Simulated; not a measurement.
**BSiH5 (singlet): wave-function methods side by side at distance B1–H4 along a hydrogen transfer = 1.705 Å, cc-pVDZ**

How much of the correlation energy of BSiH5 (singlet) does each wave-function method recover here?

The runs use an electronic-structure code, Gaussian basis; cc-pVDZ, core rule «outside noble gas», up to 6 orbitals frozen.

Plan: UHF; CCSD(T) on RHF; CCSD(T) on UHF; BCCD(T) on RHF; CISD; CCSDT(Q) on RHF; CCSDT(Q) on UHF; CASSCF and MRCISD+Q, 2 electrons in 2 orbitals; CASSCF and NEVPT2, 2 electrons in 2 orbitals; CASSCF and MRCISD+Q, 8 electrons in 8 orbitals; CASSCF and NEVPT2, 8 electrons in 8 orbitals.

6 further runs of the same task are left out: 1 for a mislabelled method, 4 that didn't finish, 1 set aside as unsound or not needed.

**1. What is computed**

The geometry derives from fragments relaxed apart (PBE0/def2-TZVP) and kept rigid, so it is no stationary point. A hydrogen atom is moved between rigid fragments.

7 atoms, charge 0, spin multiplicity 1.

Atoms are counted from 1 here; the program's logs count them from 0.

Bond lengths: B1–H2 1.193 Å, B1–H3 1.193 Å, H4–Si5 1.645 Å, Si5–H6 1.526 Å, Si5–H7 1.526 Å. Angles: H2–B1–H3 120.0°, H4–Si5–H6 113.7°, H4–Si5–H7 113.7°, H6–Si5–H7 91.2°.

In the tables R marks a restricted determinant and U an unrestricted one; 'frontier' is the active space of 8 electrons in 8 orbitals; 'pair' is the active space of 2 electrons in 2 orbitals; energies count from the table's Hartree-Fock row.

**2. UHF**

Input file in.yaml:

```yaml
crystal:
  periodic: [false, false, false]
  atoms:
    - {symbol: B, position_ang: [-2.334961, 0.040114, 0.000000]}
    - {symbol: H, position_ang: [-2.931694, 1.073685, 0.000000]}
    - {symbol: H, position_ang: [-2.931694, -0.993457, 0.000000]}
    - {symbol: H, position_ang: [-0.629961, 0.040114, 0.000000]}
    - {symbol: Si, position_ang: [1.015039, 0.040114, 0.000000]}
    - {symbol: H, position_ang: [1.627220, -0.834170, 1.090012]}
    - {symbol: H, position_ang: [1.627220, -0.834170, -1.090012]}
basis:
  gaussian: {orbitals: cc-pVDZ}
magnetization: {spin_polarized: true, initial_magnetization: 0}
hamiltonian: {xc: hf}
output: {orbitals: {seedname: orbitals}}
```

Run with:

```console
$ dft run in.yaml --threads 1 --pin off --events-out ev --progress --plain --max-ram 2393MiB
```

The program printed:

```text
Functional definition: HF
  name "HF"
  cite "Fock, Z. Phys. 61, 126 (1930) doi:10.1007/BF01340294"
  parent pbe
  exchange = exact_x
  correlation = 0
531 factors; integrals over basis functions are off by at most 1.8e-3 eV
mean field evaluation 1: about -8606.5219 eV, gradient 1.0e1 eV
mean field evaluation 2: about -8606.5442 eV, gradient 1.0e1 eV
mean field evaluation 4: about -8607.8032 eV, gradient 1.2e0 eV
mean field evaluation 8: about -8607.8256 eV, gradient 1.2e-3 eV
mean field evaluation 16: about -8608.3579 eV, gradient 3.5e-4 eV
mean field evaluation 32: about -8608.3579 eV, gradient 2.7e-5 eV
mean field evaluation 64: about -8607.8505 eV, gradient 2.1e0 eV
mean field evaluation 96: about -8607.7896 eV, gradient 2.0e-1 eV
mean field -8608.35793602 eV, -316.3513191942 hartree, gradient 3.1e-5 eV, S^2 0.788477; 4 other end points of the search recorded, 0 dependent functions left out
reference -8608.35793602 eV, -316.3513191942 hartree; 12, 12 occupied and 45, 45 virtual orbitals, 531 factors
Total energy: -8608.35793602 eV, -316.3513191942 hartree
```

It took 1 s on 1 thread of Arm Neoverse V1, shared host.

From the report: ⟨S²⟩ of the determinant 0.788 (pure singlet: 0.00). The determinant is far from a pure spin state, so its energy mixes those of several spin states (harmless only where they are near-degenerate, as at dissociation).

The unrestricted solution breaks the spin symmetry, so the restricted determinant is unstable here.

**3. CCSD(T) on RHF**

in.yaml, as its differences from that of step 2:

```diff
@@ -12,4 +12,3 @@
   gaussian: {orbitals: cc-pVDZ}
-magnetization: {spin_polarized: true, initial_magnetization: 0}
-hamiltonian: {xc: hf}
-output: {orbitals: {seedname: orbitals}}
+magnetization: {spin_polarized: false}
+correlation: {method: ccsd_t, electrons: outside_noble_gas}
```

Same command.

The program printed:

```text
Functional definition: HF
  name "HF"
  cite "Fock, Z. Phys. 61, 126 (1930) doi:10.1007/BF01340294"
  parent pbe
  exchange = exact_x
  correlation = 0
531 factors; integrals over basis functions are off by at most 1.8e-3 eV
mean field evaluation 1: about -8606.5485 eV, gradient 1.4e1 eV
mean field evaluation 2: about -8606.5497 eV, gradient 1.4e1 eV
mean field evaluation 4: about -8607.8043 eV, gradient 1.7e0 eV
mean field evaluation 8: about -8607.8256 eV, gradient 6.9e-4 eV
mean field evaluation 16: about -8607.8246 eV, gradient 2.9e-1 eV
mean field -8607.82555602 eV, -316.3317545900 hartree, gradient 1.1e-6 eV, S^2 0.000000; 0 other end points of the search recorded, 0 dependent functions left out; unrestricted orbitals would lower it
6 core orbitals not correlated: weight in the atoms' cores, before any rotation towards them, 1.000 or more for the frozen orbitals, at most 0.000 for the correlated occupied ones
reference -8607.82555602 eV, -316.3317545900 hartree; 6, 6 occupied and 45, 45 virtual orbitals, 531 factors
second order -5.43358436 eV of doubles, -0.00000000 eV of singles
cycle   1  -6.39686496 eV  change   -9.6e-1 eV  update   9.2e-2
cycle   2  -6.79162875 eV  change   -3.9e-1 eV  update   4.1e-2
cycle   3  -6.85673417 eV  change   -6.5e-2 eV  update   2.3e-2
cycle   4  -6.85812284 eV  change   -1.4e-3 eV  update   1.3e-2
cycle   5  -6.85921107 eV  change   -1.1e-3 eV  update   6.5e-3
cycle   6  -6.86014492 eV  change   -9.3e-4 eV  update   3.4e-3
cycle   7  -6.85998575 eV  change    1.6e-4 eV  update   1.5e-3
cycle   8  -6.86040556 eV  change   -4.2e-4 eV  update   6.9e-4
cycle   9  -6.86047307 eV  change   -6.8e-5 eV  update   2.5e-4
cycle  10  -6.86031917 eV  change    1.5e-4 eV  update   9.2e-5
cycle  11  -6.86033740 eV  change   -1.8e-5 eV  update   3.9e-5
cycle  12  -6.86035257 eV  change   -1.5e-5 eV  update   1.2e-5
cycle  13  -6.86036672 eV  change   -1.4e-5 eV  update   4.9e-6
cycle  14  -6.86036891 eV  change   -2.2e-6 eV  update   1.9e-6
perturbative correction -0.22741452 eV, -0.0083573296 hartree
Total energy: -8614.91333946 eV, -316.5922258270 hartree
```

Run time: 0.84 s. Hardware: 1 thread of Arm Neoverse V1, shared host.

From the report: correlation -7.0878 eV; T1 0.028; largest double amplitude 0.19.

**4. CCSD(T) on UHF**

in.yaml, as its differences from that of step 3:

```diff
@@ -12,3 +12,3 @@
   gaussian: {orbitals: cc-pVDZ}
-magnetization: {spin_polarized: false}
+magnetization: {spin_polarized: true, initial_magnetization: 0}
 correlation: {method: ccsd_t, electrons: outside_noble_gas}
```

Same command.

The program printed:

```text
Functional definition: HF
  name "HF"
  cite "Fock, Z. Phys. 61, 126 (1930) doi:10.1007/BF01340294"
  parent pbe
  exchange = exact_x
  correlation = 0
531 factors; integrals over basis functions are off by at most 1.8e-3 eV
mean field evaluation 1: about -8606.5219 eV, gradient 1.0e1 eV
mean field evaluation 2: about -8606.5442 eV, gradient 1.0e1 eV
mean field evaluation 4: about -8607.8032 eV, gradient 1.2e0 eV
mean field evaluation 8: about -8607.8256 eV, gradient 1.2e-3 eV
mean field evaluation 16: about -8608.3579 eV, gradient 5.4e-4 eV
mean field evaluation 32: about -8608.3579 eV, gradient 4.8e-3 eV
mean field evaluation 64: about -8608.3579 eV, gradient 2.5e-4 eV
mean field evaluation 96: about -8607.3598 eV, gradient 4.3e-4 eV
mean field evaluation 128: about -8607.3598 eV, gradient 7.4e-2 eV
mean field evaluation 160: about -8606.9517 eV, gradient 2.8e0 eV
mean field evaluation 192: about -8607.3598 eV, gradient 2.1e-2 eV
mean field evaluation 224: about -8608.3579 eV, gradient 1.6e-2 eV
mean field evaluation 256: about -8602.4863 eV, gradient 4.5e0 eV
mean field evaluation 288: about -8604.8838 eV, gradient 9.4e0 eV
mean field evaluation 320: about -8602.8291 eV, gradient 2.3e-3 eV
mean field evaluation 352: about -8606.4414 eV, gradient 4.1e-2 eV
mean field evaluation 384: about -8607.8256 eV, gradient 1.1e-3 eV
mean field evaluation 416: about -8607.3398 eV, gradient 4.3e-1 eV
mean field evaluation 448: about -8601.9202 eV, gradient 6.1e0 eV
mean field -8608.35793602 eV, -316.3513191942 hartree, gradient 2.9e-6 eV, S^2 0.788476; 13 other end points of the search recorded, 0 dependent functions left out
determinant -8608.35793602 eV, -316.3513191942 hartree, with singles and doubles -8614.58482050 eV, -316.5801529780 hartree
determinant -8607.35983164 eV, -316.3146395346 hartree, with singles and doubles -8613.41714483 eV, -316.5372416887 hartree
determinant -8606.44138803 eV, -316.2808873547 hartree, with singles and doubles -8613.24593140 eV, -316.5309497112 hartree
determinant -8607.82555602 eV, -316.3317545900 hartree, with singles and doubles -8614.68510516 eV, -316.5838383714 hartree
6 core orbitals not correlated: weight in the atoms' cores, before any rotation towards them, 1.000 or more for the frozen orbitals, at most 0.000 for the correlated occupied ones
reference -8608.35793602 eV, -316.3513191942 hartree; 6, 6 occupied and 45, 45 virtual orbitals, 531 factors
second order -4.78391209 eV of doubles, -0.00000000 eV of singles
cycle   1  -6.22878849 eV  change   -1.9e-3 eV  update   8.8e-3
cycle   2  -6.23830278 eV  change   -9.5e-3 eV  update   7.7e-3
cycle   3  -6.24326550 eV  change   -5.0e-3 eV  update   5.7e-3
cycle   4  -6.25198555 eV  change   -8.7e-3 eV  update   4.5e-3
cycle   5  -6.26260343 eV  change   -1.1e-2 eV  update   2.6e-3
cycle   6  -6.26989519 eV  change   -7.3e-3 eV  update   1.3e-3
cycle   7  -6.27143615 eV  change   -1.5e-3 eV  update   5.0e-4
cycle   8  -6.27097951 eV  change    4.6e-4 eV  update   2.5e-4
cycle   9  -6.27078829 eV  change    1.9e-4 eV  update   1.3e-4
cycle  10  -6.27082619 eV  change   -3.8e-5 eV  update   7.4e-5
cycle  11  -6.27086290 eV  change   -3.7e-5 eV  update   4.0e-5
cycle  12  -6.27090410 eV  change   -4.1e-5 eV  update   1.8e-5
cycle  13  -6.27088763 eV  change    1.6e-5 eV  update   6.6e-6
cycle  14  -6.27088728 eV  change    3.5e-7 eV  update   2.7e-6
perturbative correction -0.19546390 eV, -0.0071831658 hartree
Total energy: -8614.82428720 eV, -316.5889532169 hartree
```

Run time: 7 s. Hardware: 1 thread of Arm Neoverse V1, shared host.

From the report: ⟨S²⟩ of the determinant 0.788 (pure singlet: 0.00); correlation -6.4664 eV; T1 0.063; largest double amplitude 0.14. The determinant is far from a pure spin state, so its energy mixes those of several spin states (harmless only where they are near-degenerate, as at dissociation).

**5. BCCD(T) on RHF**

in.yaml, as its differences from that of step 4:

```diff
@@ -12,3 +12,3 @@
   gaussian: {orbitals: cc-pVDZ}
-magnetization: {spin_polarized: true, initial_magnetization: 0}
-correlation: {method: ccsd_t, electrons: outside_noble_gas}
+magnetization: {spin_polarized: false}
+correlation: {method: bccd_t, electrons: outside_noble_gas}
```

Same command.

The program printed:

```text
Functional definition: HF
  name "HF"
  cite "Fock, Z. Phys. 61, 126 (1930) doi:10.1007/BF01340294"
  parent pbe
  exchange = exact_x
  correlation = 0
531 factors; integrals over basis functions are off by at most 1.8e-3 eV
mean field evaluation 1: about -8606.5485 eV, gradient 1.4e1 eV
mean field evaluation 2: about -8606.5497 eV, gradient 1.4e1 eV
mean field evaluation 4: about -8607.8043 eV, gradient 1.7e0 eV
mean field evaluation 8: about -8607.8256 eV, gradient 6.9e-4 eV
mean field evaluation 16: about -8607.8246 eV, gradient 2.9e-1 eV
mean field -8607.82555602 eV, -316.3317545900 hartree, gradient 1.1e-6 eV, S^2 0.000000; 0 other end points of the search recorded, 0 dependent functions left out; unrestricted orbitals would lower it
6 core orbitals not correlated: weight in the atoms' cores, before any rotation towards them, 1.000 or more for the frozen orbitals, at most 0.000 for the correlated occupied ones
reference -8607.82555602 eV, -316.3317545900 hartree; 6, 6 occupied and 45, 45 virtual orbitals, 531 factors
second order -5.43358436 eV of doubles, -0.00000000 eV of singles
cycle   1  -6.41623800 eV  change   -9.8e-1 eV  update   9.2e-2
cycle   2  -6.78466129 eV  change   -3.7e-1 eV  update   4.0e-2
cycle   3  -6.85602267 eV  change   -7.1e-2 eV  update   2.4e-2
cycle   4  -6.85002240 eV  change    6.0e-3 eV  update   1.3e-2
cycle   5  -6.84948183 eV  change    5.4e-4 eV  update   6.5e-3
cycle   6  -6.84806338 eV  change    1.4e-3 eV  update   3.2e-3
cycle   7  -6.84759230 eV  change    4.7e-4 eV  update   1.4e-3
cycle   8  -6.84788216 eV  change   -2.9e-4 eV  update   6.2e-4
cycle   9  -6.84791518 eV  change   -3.3e-5 eV  update   2.6e-4
cycle  10  -6.84776740 eV  change    1.5e-4 eV  update   8.3e-5
cycle  11  -6.84779641 eV  change   -2.9e-5 eV  update   3.1e-5
cycle  12  -6.84780766 eV  change   -1.1e-5 eV  update   1.2e-5
cycle  13  -6.84782201 eV  change   -1.4e-5 eV  update   5.3e-6
perturbative correction -0.23739368 eV, -0.0087240568 hartree
Total energy: -8614.91077170 eV, -316.5921314638 hartree
```

Run time: 1.1 s. Hardware: 1 thread of Arm Neoverse V1, shared host.

From the report: correlation -7.0852 eV; largest double amplitude 0.19.

**6. CISD**

in.yaml, as its differences from that of step 5:

```diff
@@ -12,3 +12,2 @@
   gaussian: {orbitals: cc-pVDZ}
-magnetization: {spin_polarized: false}
-correlation: {method: bccd_t, electrons: outside_noble_gas}
+correlation: {active_space: {ras: {orbitals: [6, 0, 45], electrons: 12, max_holes: 2, max_particles: 2}, fixed_orbitals: true}}
```

The command is unchanged.

The program printed:

```text
Functional definition: HF
  name "HF"
  cite "Fock, Z. Phys. 61, 126 (1930) doi:10.1007/BF01340294"
  parent pbe
  exchange = exact_x
  correlation = 0
531 factors; integrals over basis functions are off by at most 1.8e-3 eV
mean field evaluation 1: about -8606.5485 eV, gradient 1.4e1 eV
mean field evaluation 2: about -8606.5497 eV, gradient 1.4e1 eV
mean field evaluation 4: about -8607.8043 eV, gradient 1.7e0 eV
mean field evaluation 8: about -8607.8256 eV, gradient 6.9e-4 eV
mean field -8607.82555602 eV, -316.3317545900 hartree, gradient 1.1e-6 eV, S^2 0.000000; 0 other end points of the search recorded, 0 dependent functions left out
reference -8607.82555602 eV, -316.3317545900 hartree; 12, 12 occupied and 45, 45 virtual orbitals, 531 factors
state -8613.97380135 eV, -316.5576984385 hartree
Total energy: -8613.97380135 eV, -316.5576984385 hartree
```

Run time: 1.6 s. Hardware: 1 thread of Arm Neoverse V1, shared host.

From the report: 53,881 determinants.

**7. CCSDT(Q) on RHF**

in.yaml, as its differences from that of step 6:

```diff
@@ -12,2 +12,3 @@
   gaussian: {orbitals: cc-pVDZ}
-correlation: {active_space: {ras: {orbitals: [6, 0, 45], electrons: 12, max_holes: 2, max_particles: 2}, fixed_orbitals: true}}
+magnetization: {spin_polarized: false}
+correlation: {method: ccsdt_q, electrons: outside_noble_gas}
```

The command is unchanged.

The program printed:

```text
Functional definition: HF
  name "HF"
  cite "Fock, Z. Phys. 61, 126 (1930) doi:10.1007/BF01340294"
  parent pbe
  exchange = exact_x
  correlation = 0
1076 factors; integrals over basis functions are off by at most 2.4e-7 eV
mean field evaluation 1: about -8606.5485 eV, gradient 1.4e1 eV
mean field evaluation 2: about -8606.5497 eV, gradient 1.4e1 eV
mean field evaluation 4: about -8607.8043 eV, gradient 1.7e0 eV
mean field evaluation 8: about -8607.8256 eV, gradient 6.9e-4 eV
mean field evaluation 16: about -8607.8246 eV, gradient 2.9e-1 eV
mean field -8607.82557901 eV, -316.3317554350 hartree, gradient 1.1e-6 eV, S^2 0.000000; 0 other end points of the search recorded, 0 dependent functions left out; unrestricted orbitals would lower it
6 core orbitals not correlated: weight in the atoms' cores, before any rotation towards them, 1.000 or more for the frozen orbitals, at most 0.000 for the correlated occupied ones
reference -8607.82557901 eV, -316.3317554350 hartree; 6, 6 occupied and 45, 45 virtual orbitals, 1076 factors
second order -5.43364215 eV of doubles, -0.00000000 eV of singles
cycle   1  -6.39685643 eV  change   -9.6e-1 eV  update   1.0e-1
cycle   2  -6.90849368 eV  change   -5.1e-1 eV  update   5.3e-2
cycle   3  -7.10879484 eV  change   -2.0e-1 eV  update   3.4e-2
cycle   4  -7.11709709 eV  change   -8.3e-3 eV  update   1.9e-2
cycle   5  -7.13141494 eV  change   -1.4e-2 eV  update   1.2e-2
cycle   6  -7.13936938 eV  change   -8.0e-3 eV  update   6.4e-3
cycle   7  -7.13703223 eV  change    2.3e-3 eV  update   3.6e-3
cycle   8  -7.13829938 eV  change   -1.3e-3 eV  update   1.8e-3
cycle   9  -7.13940320 eV  change   -1.1e-3 eV  update   9.7e-4
cycle  10  -7.13917810 eV  change    2.3e-4 eV  update   4.8e-4
cycle  11  -7.13889639 eV  change    2.8e-4 eV  update   2.4e-4
cycle  12  -7.13881628 eV  change    8.0e-5 eV  update   1.3e-4
cycle  13  -7.13877536 eV  change    4.1e-5 eV  update   6.4e-5
cycle  14  -7.13879107 eV  change   -1.6e-5 eV  update   2.8e-5
cycle  15  -7.13880663 eV  change   -1.6e-5 eV  update   1.5e-5
cycle  16  -7.13881041 eV  change   -3.8e-6 eV  update   7.6e-6
cycle  17  -7.13880636 eV  change    4.1e-6 eV  update   3.5e-6
cycle  18  -7.13880136 eV  change    5.0e-6 eV  update   2.2e-6
cycle  19  -7.13879759 eV  change    3.8e-6 eV  update   1.1e-6
cycle  20  -7.13879650 eV  change    1.1e-6 eV  update   4.8e-7
perturbative correction -0.01486702 eV, -0.0005463529 hartree
Total energy: -8614.97924253 eV, -316.5946477204 hartree
```

Wall time 21 s (1 thread of Arm Neoverse V1, shared host); peak memory 0.35 GiB.

From the report: correlation -7.1537 eV; T1 0.032; largest double amplitude 0.24.

**8. CCSDT(Q) on UHF**

in.yaml, as its differences from that of step 7:

```diff
@@ -12,3 +12,3 @@
   gaussian: {orbitals: cc-pVDZ}
-magnetization: {spin_polarized: false}
+magnetization: {spin_polarized: true, initial_magnetization: 0}
 correlation: {method: ccsdt_q, electrons: outside_noble_gas}
```

Same command.

The program printed:

```text
Functional definition: HF
  name "HF"
  cite "Fock, Z. Phys. 61, 126 (1930) doi:10.1007/BF01340294"
  parent pbe
  exchange = exact_x
  correlation = 0
1076 factors; integrals over basis functions are off by at most 2.4e-7 eV
mean field evaluation 1: about -8606.5231 eV, gradient 1.0e1 eV
mean field evaluation 2: about -8606.5447 eV, gradient 1.0e1 eV
mean field evaluation 4: about -8607.8033 eV, gradient 1.2e0 eV
mean field evaluation 8: about -8607.8256 eV, gradient 1.2e-3 eV
mean field evaluation 16: about -8608.3580 eV, gradient 5.4e-4 eV
mean field evaluation 32: about -8608.3580 eV, gradient 4.7e-3 eV
mean field evaluation 64: about -8608.3580 eV, gradient 2.3e-4 eV
mean field evaluation 96: about -8607.3599 eV, gradient 1.2e-6 eV
mean field evaluation 128: about -8607.3599 eV, gradient 7.0e-5 eV
mean field evaluation 160: about -8607.3650 eV, gradient 2.7e0 eV
mean field evaluation 192: about -8607.3599 eV, gradient 8.4e-3 eV
mean field evaluation 224: about -8608.3579 eV, gradient 1.6e-2 eV
mean field evaluation 256: about -8603.3610 eV, gradient 4.2e0 eV
mean field evaluation 288: about -8604.8964 eV, gradient 9.4e0 eV
mean field evaluation 320: about -8602.8291 eV, gradient 1.2e-3 eV
mean field evaluation 352: about -8606.4414 eV, gradient 9.8e-3 eV
mean field evaluation 384: about -8607.8256 eV, gradient 4.7e-4 eV
mean field evaluation 416: about -8607.3528 eV, gradient 5.1e-1 eV
mean field evaluation 448: about -8606.1802 eV, gradient 7.5e0 eV
mean field -8608.35796408 eV, -316.3513202254 hartree, gradient 2.6e-6 eV, S^2 0.788478; 13 other end points of the search recorded, 0 dependent functions left out
determinant -8608.35796408 eV, -316.3513202254 hartree, with singles and doubles -8614.58482810 eV, -316.5801532575 hartree
determinant -8607.35986620 eV, -316.3146408049 hartree, with singles and doubles -8613.41715674 eV, -316.5372421265 hartree
determinant -8606.44141724 eV, -316.2808884279 hartree, with singles and doubles -8613.24594004 eV, -316.5309500285 hartree
determinant -8607.82557901 eV, -316.3317554350 hartree, with singles and doubles -8614.68511667 eV, -316.5838387945 hartree
6 core orbitals not correlated: weight in the atoms' cores, before any rotation towards them, 1.000 or more for the frozen orbitals, at most 0.000 for the correlated occupied ones
reference -8608.35796408 eV, -316.3513202254 hartree; 6, 6 occupied and 45, 45 virtual orbitals, 1076 factors
second order -4.78395512 eV of doubles, -0.00000000 eV of singles
cycle   1  -5.73097746 eV  change   -9.5e-1 eV  update   8.6e-2
cycle   2  -6.26345607 eV  change   -5.3e-1 eV  update   4.4e-2
cycle   3  -6.32651473 eV  change   -6.3e-2 eV  update   2.9e-2
cycle   4  -6.37167095 eV  change   -4.5e-2 eV  update   2.4e-2
cycle   5  -6.39999693 eV  change   -2.8e-2 eV  update   2.0e-2
cycle   6  -6.44428847 eV  change   -4.4e-2 eV  update   1.7e-2
cycle   7  -6.48756174 eV  change   -4.3e-2 eV  update   1.4e-2
cycle   8  -6.53870236 eV  change   -5.1e-2 eV  update   1.1e-2
cycle   9  -6.56355185 eV  change   -2.5e-2 eV  update   8.0e-3
cycle  10  -6.57033876 eV  change   -6.8e-3 eV  update   5.6e-3
cycle  11  -6.58131348 eV  change   -1.1e-2 eV  update   3.9e-3
cycle  12  -6.59059538 eV  change   -9.3e-3 eV  update   2.5e-3
cycle  13  -6.59351481 eV  change   -2.9e-3 eV  update   1.3e-3
cycle  14  -6.59570750 eV  change   -2.2e-3 eV  update   6.5e-4
cycle  15  -6.59581730 eV  change   -1.1e-4 eV  update   3.2e-4
cycle  16  -6.59533561 eV  change    4.8e-4 eV  update   1.5e-4
cycle  17  -6.59525107 eV  change    8.5e-5 eV  update   8.9e-5
cycle  18  -6.59531956 eV  change   -6.8e-5 eV  update   5.7e-5
cycle  19  -6.59551407 eV  change   -1.9e-4 eV  update   4.2e-5
cycle  20  -6.59561305 eV  change   -9.9e-5 eV  update   3.4e-5
cycle  21  -6.59562585 eV  change   -1.3e-5 eV  update   2.5e-5
cycle  22  -6.59561435 eV  change    1.1e-5 eV  update   9.9e-6
cycle  23  -6.59561321 eV  change    1.1e-6 eV  update   3.9e-6
cycle  24  -6.59561043 eV  change    2.8e-6 eV  update   2.4e-6
cycle  25  -6.59561319 eV  change   -2.8e-6 eV  update   1.4e-6
cycle  26  -6.59561499 eV  change   -1.8e-6 eV  update   7.8e-7
cycle  27  -6.59561490 eV  change    9.0e-8 eV  update   7.6e-7
perturbative correction -0.02509270 eV, -0.0009221396 hartree
Total energy: -8614.97867167 eV, -316.5946267417 hartree
```

It took 92 s on 1 thread of Arm Neoverse V1, shared host; peak memory 0.69 GiB.

From the report: ⟨S²⟩ of the determinant 0.788 (pure singlet: 0.00); correlation -6.6207 eV; T1 0.106; largest double amplitude 0.32. The determinant is far from a pure spin state, so its energy mixes those of several spin states (harmless only where they are near-degenerate, as at dissociation).

(Part 1 of 2 ends here.)
